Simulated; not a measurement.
What sets the Si vacancy content of TiSi

Method: DFT PBE, scalar-relativistic, plane waves, PAW.

Plane waves to 420 eV, a k mesh through Γ of 6×6×5 on the computed 15-atom cell and Gaussian smearing (0.10 eV); no spin polarisation.

The ordered crystal (Pnma, 14.92 Å³/atom, no gap on the mesh), relaxed at this level:

```cif
data_structure
_symmetry_space_group_name_H-M 'Pnma'
_symmetry_Int_Tables_number 62
_cell_length_a 6.5316
_cell_length_b 3.6497
_cell_length_c 5.0079
_cell_angle_alpha 90.000
_cell_angle_beta 90.000
_cell_angle_gamma 90.000
_cell_volume 119.38
loop_
_atom_site_label
_atom_site_type_symbol
_atom_site_symmetry_multiplicity
_atom_site_Wyckoff_symbol
_atom_site_fract_x
_atom_site_fract_y
_atom_site_fract_z
_atom_site_occupancy
Ti1 Ti 4 c 0.67614 0.25000 0.37112 1
Si1 Si 4 c 0.54415 0.25000 0.85419 1
```

The crystal stands on its own mesh of 6×10×8. The changed cells were relaxed on coarser meshes and computed once more on meshes like the one named, which can leave forces up to 0.25 eV/Å.

The crystal forms from the elements' standard states with -0.774 eV/atom, or -1.55 eV per Si. From a supercell of 16 atoms neutral Si atoms were removed at random and the cells relaxed:

```csv
Si removed,"energy a vacancy, Si-rich (eV)",volume / perfect,gap on mesh (eV)
1,2.67,0.981,0.00
3,2.62,0.913,0.00
```

Over what range can the formation energy of the neutral Si vacancy move?

With k vacancies in the cell, E_v = [E(defect cell) − E(perfect cell)]/k + μ(Si). With μ counted from the standard state, the compound is stable against the two elements for -1.55 eV ≤ Δμ ≤ 0, so for the most dilute cell E_v runs from 2.67 eV (Si-rich) to 2.67 − 1.55 = 1.12 eV (Ti-rich). At 1000 K the site fraction 1/[1 + exp(E_v/k_BT)] spans 4e-14 to 2e-6. Other phases of the two elements can narrow the range. Vacancies of Ti, antisites and interstitials weren't computed and can be far cheaper. Even the most dilute cell lacks 12.5 % of its Si, far from an isolated defect.


Cost: 5 runs of about 20 core-minutes in all (earlier runs that led there not counted), on Intel Xeon Processor @ 2.50GHz (Skylake/Cascade Lake) (shared hosts).